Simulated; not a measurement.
# BHS (singlet): one geometry, many settings at distance B1–H3 = 1.055 Å

Aim: run BHS (singlet) at one geometry under a spread of methods and options, and see what each costs and gives.

Method: the settings change from run to run; program: unnamed code, Gaussian basis.

16 further runs of the same task are left out: 12 that didn't finish, 4 set aside as unsound or not needed.

### Step 1. The geometry

The geometry derives from a PBE0/def2-TZVP stationary point (not a proven minimum). One bond is set to the value named and the two fragments are kept rigid.

3 atoms, charge 0, spin multiplicity 1.

Atoms are counted from 1 here; the program's logs count them from 0.

Bond lengths: B1–S2 1.598 Å, B1–H3 1.055 Å. Angles: S2–B1–H3 180.0°.

### Step 2. MP2 on RHF/STO-3G

File in.yaml:

```yaml
crystal:
  periodic: [false, false, false]
  atoms:
    - {symbol: B, position_ang: [0.000000, 0.000000, 0.180933]}
    - {symbol: S, position_ang: [0.000000, 0.000000, -1.416867]}
    - {symbol: H, position_ang: [0.000000, 0.000000, 1.235933]}
basis:
  gaussian: {orbitals: STO-3G, point_charges: [{charge: -0.50, position_ang: [3.294, 0.742, 0.636]}]}
magnetization: {spin_polarized: false}
correlation: {method: mp2, electrons: outside_noble_gas}
```

Command:

```bash
$ dft run in.yaml --threads 1 --pin off --events-out ev --progress --plain --max-ram 2393MiB
```

The program printed:

```text
Functional definition: HF
  name "HF"
  cite "Fock, Z. Phys. 61, 126 (1930) doi:10.1007/BF01340294"
  parent pbe
  exchange = exact_x
  correlation = 0
169 factors; integrals over basis functions are off by at most 4.0e-5 eV
mean field evaluation 1: about -11375.0299 eV, gradient 2.4e1 eV
mean field evaluation 2: about -11375.0322 eV, gradient 2.4e1 eV
mean field evaluation 4: about -11377.5083 eV, gradient 1.4e0 eV
mean field evaluation 8: about -11377.5177 eV, gradient 1.7e-6 eV
mean field -11377.51773140 eV, -418.1160646705 hartree, gradient 4.3e-7 eV, S^2 0.000000; 0 other end points of the search recorded, 0 dependent functions left out
6 core orbitals not correlated: weight in the atoms' cores, before any rotation towards them, 1.000 or more for the frozen orbitals, at most 0.000 for the correlated occupied ones
reference -11377.51773140 eV, -418.1160646705 hartree; 5, 5 occupied and 4, 4 virtual orbitals, 169 factors
second order -2.72573258 eV of doubles, -0.00000000 eV of singles
Total energy: -11380.24346398 eV, -418.2162334952 hartree
```

Wall time 0.06 s (1 thread of Arm Neoverse V2, shared host).

### Step 3. CISDT/6-31G

File in.yaml:

```yaml
crystal:
  periodic: [false, false, false]
  atoms:
    - {symbol: B, position_ang: [0.000000, 0.000000, 0.180933]}
    - {symbol: S, position_ang: [0.000000, 0.000000, -1.416867]}
    - {symbol: H, position_ang: [0.000000, 0.000000, 1.235933]}
basis:
  gaussian: {orbitals: 6-31G}
correlation: {active_space: {ras: {orbitals: [5, 0, 13], electrons: 10, max_holes: 3, max_particles: 3}, fixed_orbitals: true}}
output: {forces: true}
```

The command is unchanged.

The program printed, shortened:

```text
Functional definition: HF
  name "HF"
  cite "Fock, Z. Phys. 61, 126 (1930) doi:10.1007/BF01340294"
  parent pbe
[...]
298 factors; integrals over basis functions are off by at most 1.8e-4 eV
[...]
mean field -11503.38882238 eV, -422.7417419455 hartree, gradient 3.0e-6 eV, S^2 0.000000; 0 other end points of the search recorded, 0 dependent functions left out
reference -11503.38882238 eV, -422.7417419455 hartree; 11, 11 occupied and 13, 13 virtual orbitals, 298 factors
state -11506.70437074 eV, -422.8635861002 hartree
[...]
Total energy: -11506.70437074 eV, -422.8635861002 hartree
Atom 0 at     0.000000     0.000000     0.180933 Å, force     0.000000    -0.000000    -2.174265 eV/Å
Atom 1 at     0.000000     0.000000    -1.416867 Å, force    -0.000000     0.000000    -2.449441 eV/Å
Atom 2 at     0.000000     0.000000     1.235933 Å, force    -0.000000    -0.000000     4.623706 eV/Å
Dipole moment:     0.000000     0.000000     0.342549 e Å
```

Wall time 0.99 s (1 thread of Arm Neoverse V2, shared host).

From the report: 29,284 determinants.

### Step 4. MRCISD+Q(8,5)/STO-3G

File in.yaml:

```yaml
crystal:
  periodic: [false, false, false]
  atoms:
    - {symbol: B, position_ang: [0.000000, 0.000000, 0.180933]}
    - {symbol: S, position_ang: [0.000000, 0.000000, -1.416867]}
    - {symbol: H, position_ang: [0.000000, 0.000000, 1.235933]}
basis:
  gaussian: {orbitals: STO-3G}
correlation: {method: fic_mrcisd_q, electrons: valence, active_space: {window: {electrons: 8, orbitals: 5}}}
```

Same command.

The program printed, shortened:

```text
Functional definition: HF
  name "HF"
  cite "Fock, Z. Phys. 61, 126 (1930) doi:10.1007/BF01340294"
  parent pbe
[...]
169 factors; integrals over basis functions are off by at most 4.0e-5 eV
[...]
mean field -11377.45369486 eV, -418.1137113711 hartree, gradient 6.9e-7 eV, S^2 0.000000; 0 other end points of the search recorded, 0 dependent functions left out
reference -11377.45369486 eV, -418.1137113711 hartree; 11, 11 occupied and 4, 4 virtual orbitals, 169 factors
state -11378.09778523 eV, -418.1373812557 hartree
contracted CI cycle   1: correlation 0.00000000 eV, 0.0000000000 hartree, residual 9.84e0 eV
contracted CI cycle   2: correlation -2.07634307 eV, -0.0763042005 hartree, residual 2.44e0 eV
contracted CI cycle   3: correlation -2.27878732 eV, -0.0837438894 hartree, residual 8.09e-1 eV
contracted CI cycle   4: correlation -2.29858715 eV, -0.0844715198 hartree, residual 2.65e-1 eV
contracted CI cycle   5: correlation -2.30047211 eV, -0.0845407906 hartree, residual 7.37e-2 eV
contracted CI cycle   6: correlation -2.30059634 eV, -0.0845453561 hartree, residual 2.22e-2 eV
contracted CI cycle   7: correlation -2.30060693 eV, -0.0845457452 hartree, residual 6.35e-3 eV
contracted CI cycle   8: correlation -2.30060782 eV, -0.0845457781 hartree, residual 1.60e-3 eV
contracted CI cycle   9: correlation -2.30060788 eV, -0.0845457803 hartree, residual 4.41e-4 eV
state -11378.09778523 eV, -418.1373812557 hartree; corrected -11380.57686796 eV, -418.2284858654 hartree
Total energy: -11380.57686796 eV, -418.2284858654 hartree
```

Run time: 0.45 s. Hardware: 1 thread of Arm Neoverse V2, shared host.

From the report: 9 determinants; active occupations 2.00, 2.00, 2.00, 1.93, 0.07.

### Step 5. NEVPT4(SD)(4,7)/6-31G

in.yaml: that of step 4 with these lines changed.

```diff
@@ -7,3 +7,3 @@
 basis:
-  gaussian: {orbitals: STO-3G}
-correlation: {method: fic_mrcisd_q, electrons: valence, active_space: {window: {electrons: 8, orbitals: 5}}}
+  gaussian: {orbitals: 6-31G}
+correlation: {method: fic_nevpt4_sd, electrons: valence, active_space: {window: {electrons: 4, orbitals: 7}}}
```

The command is unchanged.

The program printed:

```text
Functional definition: HF
  name "HF"
  cite "Fock, Z. Phys. 61, 126 (1930) doi:10.1007/BF01340294"
  parent pbe
  exchange = exact_x
  correlation = 0
298 factors; integrals over basis functions are off by at most 1.8e-4 eV
mean field evaluation 1: about -11502.1641 eV, gradient 1.7e1 eV
mean field evaluation 2: about -11502.1693 eV, gradient 1.7e1 eV
mean field evaluation 4: about -11503.3766 eV, gradient 1.5e0 eV
mean field evaluation 8: about -11503.3888 eV, gradient 1.4e-4 eV
mean field -11503.38882238 eV, -422.7417419455 hartree, gradient 3.0e-6 eV, S^2 0.000000; 0 other end points of the search recorded, 0 dependent functions left out
reference -11503.38882238 eV, -422.7417419455 hartree; 11, 11 occupied and 13, 13 virtual orbitals, 298 factors
state -11504.68264044 eV, -422.7892888822 hartree
state -11504.68264044 eV, -422.7892888822 hartree; corrected -11506.85372155 eV, -422.8690746414 hartree
Total energy: -11506.85372155 eV, -422.8690746414 hartree
```

Wall time 1.8 s (1 thread of Arm Neoverse V2, shared host).

From the report: 135 determinants; active occupations 1.94, 1.94, 0.05, 0.05, 0.00, 0.00, 0.00.

### Step 6. MRCISD+Q(relaxed)(10,7)/6-31G

in.yaml: that of step 5 with these lines changed.

```diff
@@ -8,2 +8,2 @@
   gaussian: {orbitals: 6-31G}
-correlation: {method: fic_nevpt4_sd, electrons: valence, active_space: {window: {electrons: 4, orbitals: 7}}}
+correlation: {method: fic_mrcisd_q_relaxed, electrons: valence, active_space: {window: {electrons: 10, orbitals: 7}}}
```

Launched as before.

The program printed, shortened:

```text
Functional definition: HF
  name "HF"
  cite "Fock, Z. Phys. 61, 126 (1930) doi:10.1007/BF01340294"
  parent pbe
[...]
298 factors; integrals over basis functions are off by at most 1.8e-4 eV
[...]
mean field -11503.38882238 eV, -422.7417419455 hartree, gradient 3.0e-6 eV, S^2 0.000000; 0 other end points of the search recorded, 0 dependent functions left out
reference -11503.38882238 eV, -422.7417419455 hartree; 11, 11 occupied and 13, 13 virtual orbitals, 298 factors
state -11504.64880904 eV, -422.7880456012 hartree
contracted CI cycle   1: correlation -0.00000000 eV, -0.0000000000 hartree, residual 1.07e1 eV
contracted CI cycle   2: correlation -2.04475394 eV, -0.0751433212 hartree, residual 2.39e0 eV
contracted CI cycle   3: correlation -2.14613522 eV, -0.0788690148 hartree, residual 1.01e0 eV
contracted CI cycle   4: correlation -2.16337561 eV, -0.0795025872 hartree, residual 4.40e-1 eV
contracted CI cycle   5: correlation -2.16651816 eV, -0.0796180740 hartree, residual 1.62e-1 eV
contracted CI cycle   6: correlation -2.16697259 eV, -0.0796347739 hartree, residual 4.56e-2 eV
contracted CI cycle   7: correlation -2.16700901 eV, -0.0796361122 hartree, residual 1.54e-2 eV
contracted CI cycle   8: correlation -2.16701270 eV, -0.0796362478 hartree, residual 4.74e-3 eV
contracted CI cycle   9: correlation -2.16701307 eV, -0.0796362616 hartree, residual 1.55e-3 eV
state -11504.64880904 eV, -422.7880456012 hartree; corrected -11506.91578830 eV, -422.8713555523 hartree
Total energy: -11506.91578830 eV, -422.8713555523 hartree
```

It took 0.84 s on 1 thread of Arm Neoverse V2, shared host.

From the report: 113 determinants; active occupations 2.00, 2.00, 1.99, 1.95, 1.95, 0.05, 0.05.

### Step 7. CCSD on UHF/def2-SVP

File in.yaml:

```yaml
crystal:
  periodic: [false, false, false]
  atoms:
    - {symbol: B, position_ang: [0.000000, 0.000000, 0.180933]}
    - {symbol: S, position_ang: [0.000000, 0.000000, -1.416867]}
    - {symbol: H, position_ang: [0.000000, 0.000000, 1.235933]}
basis:
  gaussian: {orbitals: def2-SVP}
magnetization: {spin_polarized: true, initial_magnetization: 0}
correlation: {method: ccsd, electrons: outside_noble_gas}
accuracy: high
scf: {omitted_lower_state_checks: [cluster_reference]}
```

Same command.

The program printed, shortened:

```text
Functional definition: HF
  name "HF"
  cite "Fock, Z. Phys. 61, 126 (1930) doi:10.1007/BF01340294"
  parent pbe
[...]
668 factors; integrals over basis functions are off by at most 3.8e-9 eV
[...]
mean field -11501.08533627 eV, -422.6570903923 hartree, gradient 1.3e-8 eV, S^2 0.000000; 2 other end points of the search recorded, 0 dependent functions left out
6 core orbitals not correlated: weight in the atoms' cores, before any rotation towards them, 1.000 or more for the frozen orbitals, at most 0.000 for the correlated occupied ones
reference -11501.08533627 eV, -422.6570903923 hartree; 5, 5 occupied and 26, 26 virtual orbitals, 668 factors
second order -5.59538310 eV of doubles, -0.00000000 eV of singles
cycle   1  -5.89589866 eV  change   -3.0e-1 eV  update   8.3e-2
[...]
cycle  19  -6.15589712 eV  change   5.4e-10 eV  update  4.0e-10
Total energy: -11507.24123339 eV, -422.8833154388 hartree
Checks for a lower state left out: cluster_reference
```

Wall time 0.78 s (1 thread of Arm Neoverse V2, shared host).

From the report: ⟨S²⟩ of the determinant 0.000 (pure singlet: 0.00); correlation -6.1559 eV; T1 0.021; largest double amplitude 0.08.

### Step 8. MRCISD+Q(2,6)/def2-SVP

File in.yaml:

```yaml
crystal:
  periodic: [false, false, false]
  atoms:
    - {symbol: B, position_ang: [0.000000, 0.000000, 0.180933]}
    - {symbol: S, position_ang: [0.000000, 0.000000, -1.416867]}
    - {symbol: H, position_ang: [0.000000, 0.000000, 1.235933]}
basis:
  gaussian: {orbitals: def2-SVP}
correlation: {method: fic_mrcisd_q, electrons: valence, active_space: {window: {electrons: 2, orbitals: 6}, states: [{multiplicity: 1, weights: [1, 1, 1, 1]}]}}
```

Launched as before.

The program printed, shortened:

```text
Functional definition: HF
  name "HF"
  cite "Fock, Z. Phys. 61, 126 (1930) doi:10.1007/BF01340294"
  parent pbe
[...]
596 factors; integrals over basis functions are off by at most 1.4e-7 eV
[...]
mean field -11501.08533625 eV, -422.6570903916 hartree, gradient 1.1e-6 eV, S^2 0.000000; 0 other end points of the search recorded, 0 dependent functions left out
reference -11501.08533625 eV, -422.6570903916 hartree; 11, 11 occupied and 26, 26 virtual orbitals, 596 factors
state -11501.41515701 eV, -422.6692110811 hartree
state -11496.02234539 eV, -422.4710289094 hartree
state -11493.66989344 eV, -422.3845778947 hartree
state -11491.85023841 eV, -422.3177068056 hartree
contracted CI cycle   1: correlation 0.00000000 eV, 0.0000000000 hartree, residual 1.90e1 eV
contracted CI cycle   2: correlation -5.24010530 eV, -0.1925703180 hartree, residual 3.52e0 eV
[...]
contracted CI cycle   2: correlation -5.16131841 eV, -0.1896749531 hartree, residual 3.10e0 eV
contracted CI cycle   3: correlation -5.35308462 eV, -0.1967222314 hartree, residual 9.28e-1 eV
contracted CI cycle   4: correlation -5.37061460 eV, -0.1973664461 hartree, residual 3.11e-1 eV
contracted CI cycle   5: correlation -5.37289249 eV, -0.1974501572 hartree, residual 1.07e-1 eV
contracted CI cycle   6: correlation -5.37316014 eV, -0.1974599930 hartree, residual 3.68e-2 eV
contracted CI cycle   7: correlation -5.37319203 eV, -0.1974611649 hartree, residual 1.31e-2 eV
contracted CI cycle   8: correlation -5.37319605 eV, -0.1974613128 hartree, residual 4.38e-3 eV
contracted CI cycle   9: correlation -5.37319653 eV, -0.1974613305 hartree, residual 1.61e-3 eV
contracted CI cycle  10: correlation -5.37319660 eV, -0.1974613330 hartree, residual 6.57e-4 eV
state -11491.85023841 eV, -422.3177068056 hartree; corrected -11497.79873448 eV, -422.5363100043 hartree
Total energy: -11502.07059833 eV, -422.6932981053 hartree
```

Run time: 3.7 s. Hardware: 1 thread of Arm Neoverse V2, shared host.

From the report: 20 determinants; active occupations (of the averaged states) 1.24, 0.25, 0.25, 0.25, 0.00, 0.00.

### Step 9. BCCD(T) on RHF/6-31G

File in.yaml:

```yaml
crystal:
  periodic: [false, false, false]
  atoms:
    - {symbol: B, position_ang: [0.000000, 0.000000, 0.180933]}
    - {symbol: S, position_ang: [0.000000, 0.000000, -1.416867]}
    - {symbol: H, position_ang: [0.000000, 0.000000, 1.235933]}
basis:
  gaussian: {orbitals: 6-31G}
magnetization: {spin_polarized: false}
correlation: {method: bccd_t, electrons: valence}
scf: {lower_state_search: off}
```

Same command.

The program printed, shortened:

```text
Functional definition: HF
  name "HF"
  cite "Fock, Z. Phys. 61, 126 (1930) doi:10.1007/BF01340294"
  parent pbe
[...]
298 factors; integrals over basis functions are off by at most 1.8e-4 eV
[...]
mean field -11503.38882238 eV, -422.7417419455 hartree, gradient 3.0e-6 eV, S^2 0.000000; 0 other end points of the search recorded, 0 dependent functions left out
6 core orbitals not correlated: weight in the atoms' cores, before any rotation towards them, 1.000 or more for the frozen orbitals, at most 0.000 for the correlated occupied ones
reference -11503.38882238 eV, -422.7417419455 hartree; 5, 5 occupied and 13, 13 virtual orbitals, 298 factors
second order -3.02907999 eV of doubles, -0.00000000 eV of singles
cycle   1  -3.07981403 eV  change   -5.1e-2 eV  update   1.0e-1
[...]
cycle   9  -3.31859416 eV  change    2.1e-6 eV  update   3.3e-6
perturbative correction -0.19076953 eV, -0.0070106510 hartree
Total energy: -11506.89818607 eV, -422.8707086824 hartree
Checks for a lower state left out: stability, starts, cluster_reference, orbital_swaps, neighbouring_geometries, increment
```

Run time: 0.21 s. Hardware: 1 thread of Arm Neoverse V2, shared host.

From the report: correlation -3.5094 eV; largest double amplitude 0.09.

### Step 10. CCSDT on UHF/6-31G

in.yaml: that of step 9 with these lines changed.

```diff
@@ -8,4 +8,4 @@
   gaussian: {orbitals: 6-31G}
-magnetization: {spin_polarized: false}
-correlation: {method: bccd_t, electrons: valence}
-scf: {lower_state_search: off}
+magnetization: {spin_polarized: true, initial_magnetization: 0}
+correlation: {method: ccsdt, electrons: outside_noble_gas}
+output: {forces: true}
```

The command is unchanged.

The program printed, shortened:

```text
Functional definition: HF
  name "HF"
  cite "Fock, Z. Phys. 61, 126 (1930) doi:10.1007/BF01340294"
  parent pbe
[...]
482 factors; integrals over basis functions are off by at most 1.2e-7 eV
[...]
mean field -11503.38891667 eV, -422.7417454105 hartree, gradient 8.2e-7 eV, S^2 0.000000; 0 other end points of the search recorded, 0 dependent functions left out
6 core orbitals not correlated: weight in the atoms' cores, before any rotation towards them, 1.000 or more for the frozen orbitals, at most 0.000 for the correlated occupied ones
reference -11503.38891667 eV, -422.7417454105 hartree; 5, 5 occupied and 13, 13 virtual orbitals, 482 factors
second order -3.02910736 eV of doubles, -0.00000000 eV of singles
cycle   1  -3.11346522 eV  change   -8.4e-2 eV  update   1.2e-1
[...]
cycle  12  -3.53438878 eV  change   -8.3e-7 eV  update   5.9e-7
[...]
Total energy: -11506.92330545 eV, -422.8716318025 hartree
Atom 0 at     0.000000     0.000000     0.180933 Å, force    -0.000000     0.000000    -2.021454 eV/Å
Atom 1 at     0.000000     0.000000    -1.416867 Å, force    -0.000000    -0.000000    -2.681808 eV/Å
Atom 2 at     0.000000     0.000000     1.235933 Å, force     0.000000    -0.000000     4.703263 eV/Å
Dipole moment:     0.000000    -0.000000     0.308812 e Å
```

It took 3.6 s on 1 thread of Arm Neoverse V2, shared host.

From the report: ⟨S²⟩ of the determinant 0.000 (pure singlet: 0.00); correlation -3.5344 eV; T1 0.023; largest double amplitude 0.10.

### Step 11. All runs side by side

Where basis and cores are those of an earlier FCI/6-31G run (-11506.9188 eV), and the state is the same kind, the miss against it is given.

| level | correlated | functions | energy (eV) | from FCI (meV) | time |
| --- | --- | --- | --- | --- | --- |
| MP2 on RHF/STO-3G (beside a point charge) | outside noble gas | 15 | -11380.2435 |  | 0.06 s |
| CISDT/6-31G | outside noble gas | 24 | -11506.7044 | 214.4 | 0.99 s |
| MRCISD+Q(8,5)/STO-3G | valence | 15 | -11380.5769 |  | 0.45 s |
| NEVPT4(SD)(4,7)/6-31G | valence | 24 | -11506.8537 |  | 1.8 s |
| MRCISD+Q(relaxed)(10,7)/6-31G | valence | 24 | -11506.9158 |  | 0.84 s |
| CCSD on UHF/def2-SVP | outside noble gas | 37 | -11507.2412 |  | 0.78 s |
| MRCISD+Q(2,6)/def2-SVP (mean of several states) | valence | 37 | -11502.0706 |  | 3.7 s |
| BCCD(T) on RHF/6-31G | valence | 24 | -11506.8982 | 20.6 | 0.21 s |
| CCSDT on UHF/6-31G | outside noble gas | 24 | -11506.9233 | -4.5 | 3.6 s |

### Step 12. Summary of results

```
quantity                                                   value
    runs                                                       9
quickest       MP2 on RHF/STO-3G (beside a point charge), 0.06 s
 slowest  MRCISD+Q(2,6)/def2-SVP (mean of several states), 3.7 s
```

Total energies in different bases, with other cores or another treatment of relativity can't be set against each other. MRCISD+Q(2,6)/def2-SVP (mean of several states) took 62 times as long as MP2 on RHF/STO-3G (beside a point charge); the jobs differ in more than the method. Among the correlated runs with a miss given, it spans -5 to +214 meV.
